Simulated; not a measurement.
# O3 (singlet): from Hartree-Fock to the top rungs, 6-31G

Aim: climb from Hartree-Fock through coupled cluster and multireference methods for O3 (singlet) at one geometry and basis, and see what each rung misses.

Computed with an electronic-structure code, Gaussian basis. Level: 6-31G, core rule «outside noble gas», up to 3 orbitals frozen.

To be run: UHF; CCSD(T) on RHF; CCSD(T) on UHF; BCCD(T) on RHF; CISD; CCSDT(Q) on RHF; CCSDT(Q) on UHF; CISDTQ; CCSDTQ on RHF; CCSDTQ on UHF; CASSCF and MRCISD+Q, 18 electrons in 12 orbitals; CASSCF and NEVPT2, 18 electrons in 12 orbitals.

10 further runs of the same task are left out: 1 that didn't finish, 9 set aside as unsound or not needed.

### Step 1. The geometry

The geometry is an MP2(full)/6-31G* stationary point (not a proven minimum).

3 atoms, charge 0, spin multiplicity 1.

Atoms are counted from 1 here; the program's logs count them from 0.

Bond lengths: O1–O2 1.299 Å, O2–O3 1.299 Å. Angles: O1–O2–O3 116.3°.

In the tables R marks a restricted determinant and U an unrestricted one; 'valence' is the active space of 18 electrons in 12 orbitals; energies count from the table's Hartree-Fock row.

### Step 2. UHF

The input, in.yaml:

```yaml
crystal:
  periodic: [false, false, false]
  atoms:
    - {symbol: O, position_ang: [0.000000, 1.103810, -0.228542]}
    - {symbol: O, position_ang: [0.000000, 0.000000, 0.457084]}
    - {symbol: O, position_ang: [0.000000, -1.103810, -0.228542]}
basis:
  gaussian: {orbitals: 6-31G}
magnetization: {spin_polarized: true, initial_magnetization: 0}
hamiltonian: {xc: hf}
output: {orbitals: {seedname: orbitals}}
```

Started as:

```bash
> dft run in.yaml --threads 1 --pin off --events-out ev --progress --plain --max-ram 3956MiB --backend cpu
```

What it wrote:

```text
Functional definition: HF
  name "HF"
  cite "Fock, Z. Phys. 61, 126 (1930) doi:10.1007/BF01340294"
  parent pbe
  exchange = exact_x
  correlation = 0
235 factors; integrals over basis functions are off by at most 9.9e-5 eV
mean field evaluation 1: about -6093.9457 eV, gradient 3.4e1 eV
mean field evaluation 2: about -6094.1815 eV, gradient 3.4e1 eV
mean field evaluation 4: about -6098.8988 eV, gradient 2.4e0 eV
mean field evaluation 8: about -6098.9819 eV, gradient 5.3e-1 eV
mean field evaluation 16: about -6099.5033 eV, gradient 3.4e0 eV
mean field evaluation 32: about -6101.8098 eV, gradient 6.4e-4 eV
mean field evaluation 64: about -6098.6642 eV, gradient 2.4e0 eV
mean field evaluation 96: about -6099.8462 eV, gradient 7.5e0 eV
mean field evaluation 128: about -6094.3991 eV, gradient 2.0e1 eV
mean field evaluation 160: about -6098.9883 eV, gradient 5.4e-3 eV
mean field -6101.80984476 eV, -224.2373758395 hartree, gradient 3.3e-5 eV, S^2 0.960947; 7 other end points of the search recorded, 0 dependent functions left out
reference -6101.80984476 eV, -224.2373758395 hartree; 12, 12 occupied and 15, 15 virtual orbitals, 235 factors
Total energy: -6101.80984476 eV, -224.2373758395 hartree
```

It took 0.34 s on 1 thread of AMD EPYC 7R13, shared host.

From the report: ⟨S²⟩ of the determinant 0.961 (pure singlet: 0.00). The determinant is far from a pure spin state, so its energy mixes those of several spin states (harmless only where they are near-degenerate, as at dissociation).

The unrestricted solution breaks the spin symmetry, so the restricted determinant is unstable here.

### Step 3. CCSD(T) on RHF

Edit in.yaml of step 2 so:

```diff
@@ -8,4 +8,3 @@
   gaussian: {orbitals: 6-31G}
-magnetization: {spin_polarized: true, initial_magnetization: 0}
-hamiltonian: {xc: hf}
-output: {orbitals: {seedname: orbitals}}
+magnetization: {spin_polarized: false}
+correlation: {method: ccsd_t, electrons: outside_noble_gas}
```

Launched as before.

What it wrote, shortened:

```text
Functional definition: HF
  name "HF"
  cite "Fock, Z. Phys. 61, 126 (1930) doi:10.1007/BF01340294"
  parent pbe
[...]
235 factors; integrals over basis functions are off by at most 9.9e-5 eV
[...]
mean field -6098.98829729 eV, -224.1336858828 hartree, gradient 2.7e-6 eV, S^2 0.000000; 2 other end points of the search recorded, 0 dependent functions left out; unrestricted orbitals would lower it
determinant -6098.98829729 eV, -224.1336858828 hartree, with singles and doubles -6111.12462062 eV, -224.5796875388 hartree
determinant -6095.53732909 eV, -224.0068651403 hartree, with singles and doubles -6106.99112026 eV, -224.4277842024 hartree
[...]
unrestricted determinant -6101.80984475 eV, -224.2373758394 hartree, S^2 0.9609
3 core orbitals not correlated: weight in the atoms' cores, before any rotation towards them, 1.000 or more for the frozen orbitals, at most 0.000 for the correlated occupied ones
reference -6098.98829729 eV, -224.1336858828 hartree; 9, 9 occupied and 15, 15 virtual orbitals, 235 factors
second order -13.01910023 eV of doubles, -0.00000000 eV of singles
cycle   1  -11.21995004 eV  change    8.2e-1 eV  update   1.3e-1
[...]
cycle  12  -12.13311047 eV  change    4.0e-6 eV  update   8.0e-6
perturbative correction -0.77038274 eV, -0.0283110434 hartree
WARN: the results are in doubt because among natural orbitals full CI differs from the method by -0.156 eV
Total energy: -6111.89179050 eV, -224.6078805119 hartree
In doubt: among natural orbitals full CI differs from the method by -0.156 eV
```

Wall time 0.64 s (1 thread of AMD EPYC 7R13, shared host).

From the report: correlation -12.9035 eV; T1 0.034; largest double amplitude 0.24. The program marks this result as in doubt; its last lines say why.

### Step 4. CCSD(T) on UHF

Edit in.yaml of step 3 so:

```diff
@@ -8,3 +8,3 @@
   gaussian: {orbitals: 6-31G}
-magnetization: {spin_polarized: false}
+magnetization: {spin_polarized: true, initial_magnetization: 0}
 correlation: {method: ccsd_t, electrons: outside_noble_gas}
```

Same command.

What it wrote, shortened:

```text
Functional definition: HF
  name "HF"
  cite "Fock, Z. Phys. 61, 126 (1930) doi:10.1007/BF01340294"
  parent pbe
[...]
235 factors; integrals over basis functions are off by at most 9.9e-5 eV
[...]
mean field -6101.80984476 eV, -224.2373758395 hartree, gradient 3.2e-6 eV, S^2 0.960947; 20 other end points of the search recorded, 0 dependent functions left out
determinant -6101.80984476 eV, -224.2373758395 hartree, with singles and doubles -6111.17323913 eV, -224.5814742359 hartree
determinant -6100.98122006 eV, -224.2069244436 hartree, with singles and doubles -6109.98616040 eV, -224.5378498972 hartree
determinant -6099.85473375 eV, -224.1655268354 hartree, with singles and doubles -6108.14096211 eV, -224.4700401109 hartree
determinant -6098.88419072 eV, -224.1298600369 hartree, with singles and doubles -6109.51171259 eV, -224.5204142618 hartree
determinant -6098.67290646 eV, -224.1220954834 hartree, with singles and doubles -6109.57789611 eV, -224.5228464614 hartree
determinant -6096.78962940 eV, -224.0528863279 hartree, with singles and doubles -6108.58397759 eV, -224.4863206293 hartree
determinant -6098.98829729 eV, -224.1336858828 hartree, with singles and doubles -6111.12319116 eV, -224.5796350072 hartree
3 core orbitals not correlated: weight in the atoms' cores, before any rotation towards them, 1.000 or more for the frozen orbitals, at most 0.000 for the correlated occupied ones
reference -6101.80984476 eV, -224.2373758395 hartree; 9, 9 occupied and 15, 15 virtual orbitals, 235 factors
second order -8.62494154 eV of doubles, -0.00000000 eV of singles
cycle   1  -9.36836199 eV  change   -5.0e-3 eV  update   1.4e-2
[...]
cycle  12  -9.50335513 eV  change    1.7e-5 eV  update   5.2e-6
perturbative correction -0.41828165 eV, -0.0153715671 hartree
WARN: the results are in doubt because among natural orbitals full CI differs from the method by -0.148 eV
Total energy: -6111.73148153 eV, -224.6019892659 hartree
In doubt: among natural orbitals full CI differs from the method by -0.148 eV
```

Wall time 2.2 s (1 thread of AMD EPYC 7R13, shared host).

From the report: ⟨S²⟩ of the determinant 0.961 (pure singlet: 0.00); correlation -9.9216 eV; T1 0.068; largest double amplitude 0.15. The determinant is far from a pure spin state, so its energy mixes those of several spin states (harmless only where they are near-degenerate, as at dissociation). Mind the lines of doubt at the end of the log.

### Step 5. BCCD(T) on RHF

Edit in.yaml of step 4 so:

```diff
@@ -8,3 +8,3 @@
   gaussian: {orbitals: 6-31G}
-magnetization: {spin_polarized: true, initial_magnetization: 0}
-correlation: {method: ccsd_t, electrons: outside_noble_gas}
+magnetization: {spin_polarized: false}
+correlation: {method: bccd_t, electrons: outside_noble_gas}
```

Launched as before.

What it wrote, shortened:

```text
Functional definition: HF
  name "HF"
  cite "Fock, Z. Phys. 61, 126 (1930) doi:10.1007/BF01340294"
  parent pbe
[...]
235 factors; integrals over basis functions are off by at most 9.9e-5 eV
[...]
mean field -6098.98829729 eV, -224.1336858828 hartree, gradient 2.7e-6 eV, S^2 0.000000; 2 other end points of the search recorded, 0 dependent functions left out; unrestricted orbitals would lower it
determinant -6098.98829729 eV, -224.1336858828 hartree, with singles and doubles -6111.12462062 eV, -224.5796875388 hartree
determinant -6095.53732909 eV, -224.0068651403 hartree, with singles and doubles -6106.99112026 eV, -224.4277842024 hartree
[...]
unrestricted determinant -6101.80984475 eV, -224.2373758394 hartree, S^2 0.9609
3 core orbitals not correlated: weight in the atoms' cores, before any rotation towards them, 1.000 or more for the frozen orbitals, at most 0.000 for the correlated occupied ones
reference -6098.98829729 eV, -224.1336858828 hartree; 9, 9 occupied and 15, 15 virtual orbitals, 235 factors
second order -13.01910023 eV of doubles, -0.00000000 eV of singles
cycle   1  -11.30983834 eV  change    7.3e-1 eV  update   1.3e-1
[...]
cycle  14  -12.05631327 eV  change    7.9e-6 eV  update   2.1e-6
perturbative correction -0.85659800 eV, -0.0314793959 hartree
WARN: the results are in doubt because among natural orbitals full CI differs from the method by -0.165 eV
Total energy: -6111.90120857 eV, -224.6082266194 hartree
In doubt: among natural orbitals full CI differs from the method by -0.165 eV
```

Wall time 0.78 s (1 thread of AMD EPYC 7R13, shared host).

From the report: correlation -12.9129 eV; largest double amplitude 0.26. The program marks this result as in doubt; its last lines say why.

### Step 6. CISD

Edit in.yaml of step 5 so:

```diff
@@ -8,3 +8,2 @@
   gaussian: {orbitals: 6-31G}
-magnetization: {spin_polarized: false}
-correlation: {method: bccd_t, electrons: outside_noble_gas}
+correlation: {active_space: {ras: {orbitals: [9, 0, 15], electrons: 18, max_holes: 2, max_particles: 2}, fixed_orbitals: true}}
```

Same command.

What it wrote:

```text
Functional definition: HF
  name "HF"
  cite "Fock, Z. Phys. 61, 126 (1930) doi:10.1007/BF01340294"
  parent pbe
  exchange = exact_x
  correlation = 0
235 factors; integrals over basis functions are off by at most 9.9e-5 eV
mean field evaluation 1: about -6094.1989 eV, gradient 4.8e1 eV
mean field evaluation 2: about -6094.2269 eV, gradient 4.8e1 eV
mean field evaluation 4: about -6098.9051 eV, gradient 3.3e0 eV
mean field evaluation 8: about -6098.9869 eV, gradient 3.6e-1 eV
mean field evaluation 16: about -6095.5449 eV, gradient 1.5e0 eV
mean field -6098.98829729 eV, -224.1336858828 hartree, gradient 2.7e-6 eV, S^2 0.000000; 2 other end points of the search recorded, 0 dependent functions left out
reference -6098.98829729 eV, -224.1336858828 hartree; 12, 12 occupied and 15, 15 virtual orbitals, 235 factors
state -6109.66362992 eV, -224.5259971210 hartree
Total energy: -6109.66362992 eV, -224.5259971210 hartree
```

Wall time 0.75 s (1 thread of AMD EPYC 7R13, shared host).

From the report: 6,930 determinants.

### Step 7. CCSDT(Q) on RHF

Edit in.yaml of step 6 so:

```diff
@@ -8,2 +8,3 @@
   gaussian: {orbitals: 6-31G}
-correlation: {active_space: {ras: {orbitals: [9, 0, 15], electrons: 18, max_holes: 2, max_particles: 2}, fixed_orbitals: true}}
+magnetization: {spin_polarized: false}
+correlation: {method: ccsdt_q, electrons: outside_noble_gas}
```

The command is unchanged.

What it wrote, shortened:

```text
Functional definition: HF
  name "HF"
  cite "Fock, Z. Phys. 61, 126 (1930) doi:10.1007/BF01340294"
  parent pbe
[...]
453 factors; integrals over basis functions are off by at most 2.3e-8 eV
[...]
mean field -6098.98852488 eV, -224.1336942463 hartree, gradient 2.7e-6 eV, S^2 0.000000; 2 other end points of the search recorded, 0 dependent functions left out; unrestricted orbitals would lower it
determinant -6098.98852488 eV, -224.1336942463 hartree, with singles and doubles -6111.12497198 eV, -224.5797004511 hartree
determinant -6095.53754547 eV, -224.0068730924 hartree, with singles and doubles -6106.99146131 eV, -224.4277967356 hartree
[...]
unrestricted determinant -6101.81006525 eV, -224.2373839426 hartree, S^2 0.9609
3 core orbitals not correlated: weight in the atoms' cores, before any rotation towards them, 1.000 or more for the frozen orbitals, at most 0.000 for the correlated occupied ones
reference -6098.98852488 eV, -224.1336942463 hartree; 9, 9 occupied and 15, 15 virtual orbitals, 453 factors
second order -13.01925642 eV of doubles, -0.00000000 eV of singles
cycle   1  -11.22006374 eV  change    8.2e-1 eV  update   1.5e-1
[...]
cycle  24  -12.88869395 eV  change   -4.1e-7 eV  update   2.7e-7
perturbative correction -0.19996848 eV, -0.0073487063 hartree
WARN: these amplitudes may be one of several solutions (largest doubles amplitude 0.33, level shift 2.48 eV)
Total energy: -6112.07718731 eV, -224.6146937191 hartree
```

Wall time 3.2 s (1 thread of AMD EPYC 7R13, shared host).

From the report: correlation -13.0887 eV; T1 0.036; largest double amplitude 0.33. The report flags that the cluster equations may have other roots.

### Step 8. CCSDT(Q) on UHF

Edit in.yaml of step 7 so:

```diff
@@ -8,3 +8,3 @@
   gaussian: {orbitals: 6-31G}
-magnetization: {spin_polarized: false}
+magnetization: {spin_polarized: true, initial_magnetization: 0}
 correlation: {method: ccsdt_q, electrons: outside_noble_gas}
```

Launched as before.

What it wrote, shortened:

```text
Functional definition: HF
  name "HF"
  cite "Fock, Z. Phys. 61, 126 (1930) doi:10.1007/BF01340294"
  parent pbe
[...]
453 factors; integrals over basis functions are off by at most 2.3e-8 eV
[...]
mean field -6101.81006525 eV, -224.2373839427 hartree, gradient 3.2e-6 eV, S^2 0.960947; 21 other end points of the search recorded, 0 dependent functions left out
determinant -6101.81006525 eV, -224.2373839427 hartree, with singles and doubles -6111.17358947 eV, -224.5814871106 hartree
determinant -6100.98144259 eV, -224.2069326216 hartree, with singles and doubles -6109.98651168 eV, -224.5378628065 hartree
determinant -6099.85495388 eV, -224.1655349250 hartree, with singles and doubles -6108.14130843 eV, -224.4700528379 hartree
determinant -6098.88442868 eV, -224.1298687817 hartree, with singles and doubles -6109.51206319 eV, -224.5204271464 hartree
determinant -6098.67314501 eV, -224.1221042501 hartree, with singles and doubles -6109.57825019 eV, -224.5228594736 hartree
determinant -6096.78986249 eV, -224.0528948938 hartree, with singles and doubles -6108.58432115 eV, -224.4863332551 hartree
determinant -6098.98852488 eV, -224.1336942463 hartree, with singles and doubles -6111.12354310 eV, -224.5796479406 hartree
3 core orbitals not correlated: weight in the atoms' cores, before any rotation towards them, 1.000 or more for the frozen orbitals, at most 0.000 for the correlated occupied ones
reference -6101.81006525 eV, -224.2373839427 hartree; 9, 9 occupied and 15, 15 virtual orbitals, 453 factors
second order -8.62509303 eV of doubles, -0.00000000 eV of singles
cycle   1  -8.48740849 eV  change    1.4e-1 eV  update   1.4e-1
[...]
cycle  34  -10.09179647 eV  change   -4.1e-7 eV  update   1.2e-7
perturbative correction -0.19936296 eV, -0.0073264538 hartree
Total energy: -6112.10122469 eV, -224.6155770763 hartree
```

It took 14 s on 1 thread of AMD EPYC 7R13, shared host; peak memory 0.33 GiB.

From the report: ⟨S²⟩ of the determinant 0.961 (pure singlet: 0.00); correlation -10.2912 eV; T1 0.094; largest double amplitude 0.36. The determinant is far from a pure spin state, so its energy mixes those of several spin states (harmless only where they are near-degenerate, as at dissociation).

### Step 9. CISDTQ

Edit in.yaml of step 8 so:

```diff
@@ -8,3 +8,2 @@
   gaussian: {orbitals: 6-31G}
-magnetization: {spin_polarized: true, initial_magnetization: 0}
-correlation: {method: ccsdt_q, electrons: outside_noble_gas}
+correlation: {active_space: {ras: {orbitals: [9, 0, 15], electrons: 18, max_holes: 4, max_particles: 4}, fixed_orbitals: true}}
```

Started as:

```bash
> dft run in.yaml --threads 5 --pin off --events-out ev --progress --plain --max-ram 130560MiB --backend cuda --devices 0, --max-vram 75GiB
```

What it wrote:

```text
Functional definition: HF
  name "HF"
  cite "Fock, Z. Phys. 61, 126 (1930) doi:10.1007/BF01340294"
  parent pbe
  exchange = exact_x
  correlation = 0
235 factors; integrals over basis functions are off by at most 9.9e-5 eV
mean field evaluation 1: about -6094.1989 eV, gradient 4.8e1 eV
mean field evaluation 2: about -6094.2269 eV, gradient 4.8e1 eV
mean field evaluation 4: about -6098.9053 eV, gradient 3.3e0 eV
mean field evaluation 8: about -6098.9869 eV, gradient 3.6e-1 eV
mean field evaluation 16: about -6095.5449 eV, gradient 1.5e0 eV
mean field -6098.98829729 eV, -224.1336858828 hartree, gradient 2.7e-6 eV, S^2 0.000000; 2 other end points of the search recorded, 0 dependent functions left out
reference -6098.98829729 eV, -224.1336858828 hartree; 12, 12 occupied and 15, 15 virtual orbitals, 235 factors
state -6111.76664112 eV, -224.6032813569 hartree
Total energy: -6111.76664112 eV, -224.6032813569 hartree
```

It took 8 s on 1 × H100 with 5 threads of AMD EPYC 7R13, shared host; peak host memory 1.2 GiB.

From the report: 6,526,866 determinants.

### Step 10. CCSDTQ on RHF

Edit in.yaml of step 9 so:

```diff
@@ -8,2 +8,3 @@
   gaussian: {orbitals: 6-31G}
-correlation: {active_space: {ras: {orbitals: [9, 0, 15], electrons: 18, max_holes: 4, max_particles: 4}, fixed_orbitals: true}}
+magnetization: {spin_polarized: false}
+correlation: {method: ccsdtq, electrons: outside_noble_gas}
```

The command is unchanged.

What it wrote, shortened:

```text
Functional definition: HF
  name "HF"
  cite "Fock, Z. Phys. 61, 126 (1930) doi:10.1007/BF01340294"
  parent pbe
[...]
453 factors; integrals over basis functions are off by at most 2.6e-8 eV
[...]
mean field -6098.98852488 eV, -224.1336942463 hartree, gradient 2.7e-6 eV, S^2 0.000000; 2 other end points of the search recorded, 0 dependent functions left out; unrestricted orbitals would lower it
determinant -6098.98852488 eV, -224.1336942463 hartree, with singles and doubles -6111.12497274 eV, -224.5797004788 hartree
determinant -6095.53754547 eV, -224.0068730924 hartree, with singles and doubles -6106.99146465 eV, -224.4277968585 hartree
[...]
unrestricted determinant -6101.81006525 eV, -224.2373839426 hartree, S^2 0.9609
3 core orbitals not correlated: weight in the atoms' cores, before any rotation towards them, 1.000 or more for the frozen orbitals, at most 0.000 for the correlated occupied ones
reference -6098.98852488 eV, -224.1336942463 hartree; 9, 9 occupied and 15, 15 virtual orbitals, 453 factors
second order -13.01925642 eV of doubles, -0.00000000 eV of singles
cycle   1  -11.22006756 eV  change    8.2e-1 eV  update   1.5e-1
[...]
cycle  25  -13.04257598 eV  change    1.7e-6 eV  update   7.2e-7
WARN: these amplitudes may be one of several solutions (largest doubles amplitude 0.34, level shift 2.48 eV)
Total energy: -6112.03110086 eV, -224.6130000731 hartree
```

Wall time 8 s (1 × H100 with 5 threads of AMD EPYC 7R13, shared host); peak host memory 0.84 GiB.

From the report: correlation -13.0426 eV; T1 0.036; largest double amplitude 0.34. The report flags that the cluster equations may have other roots.

### Step 11. CCSDTQ on UHF

Edit in.yaml of step 10 so:

```diff
@@ -8,3 +8,3 @@
   gaussian: {orbitals: 6-31G}
-magnetization: {spin_polarized: false}
+magnetization: {spin_polarized: true, initial_magnetization: 0}
 correlation: {method: ccsdtq, electrons: outside_noble_gas}
```

The command is unchanged.

What it wrote, shortened:

```text
Functional definition: HF
  name "HF"
  cite "Fock, Z. Phys. 61, 126 (1930) doi:10.1007/BF01340294"
  parent pbe
[...]
453 factors; integrals over basis functions are off by at most 2.6e-8 eV
[...]
mean field -6101.81006525 eV, -224.2373839427 hartree, gradient 3.2e-6 eV, S^2 0.960947; 21 other end points of the search recorded, 0 dependent functions left out
determinant -6101.81006525 eV, -224.2373839427 hartree, with singles and doubles -6111.17359075 eV, -224.5814871577 hartree
determinant -6100.98144259 eV, -224.2069326216 hartree, with singles and doubles -6109.98651276 eV, -224.5378628464 hartree
determinant -6099.85495388 eV, -224.1655349250 hartree, with singles and doubles -6108.14131049 eV, -224.4700529135 hartree
determinant -6098.88442868 eV, -224.1298687817 hartree, with singles and doubles -6109.51206813 eV, -224.5204273278 hartree
determinant -6098.67314501 eV, -224.1221042501 hartree, with singles and doubles -6109.57825381 eV, -224.5228596068 hartree
determinant -6096.78986249 eV, -224.0528948938 hartree, with singles and doubles -6108.58432762 eV, -224.4863334930 hartree
determinant -6098.98852488 eV, -224.1336942463 hartree, with singles and doubles -6111.12354835 eV, -224.5796481336 hartree
3 core orbitals not correlated: weight in the atoms' cores, before any rotation towards them, 1.000 or more for the frozen orbitals, at most 0.000 for the correlated occupied ones
reference -6101.81006525 eV, -224.2373839427 hartree; 9, 9 occupied and 15, 15 virtual orbitals, 453 factors
second order -8.62509303 eV of doubles, -0.00000000 eV of singles
cycle   1  -8.48741123 eV  change    1.4e-1 eV  update   1.4e-1
[...]
cycle  33  -10.22467466 eV  change   -1.0e-6 eV  update   1.3e-6
Total energy: -6112.03473992 eV, -224.6131338061 hartree
```

It took 82 s on 1 × H100 with 5 threads of AMD EPYC 7R13, shared host; peak host memory 1.3 GiB.

From the report: ⟨S²⟩ of the determinant 0.961 (pure singlet: 0.00); correlation -10.2247 eV; T1 0.102; largest double amplitude 0.42. The determinant is far from a pure spin state, so its energy mixes those of several spin states (harmless only where they are near-degenerate, as at dissociation).

(Part 1 of 2 ends here.)
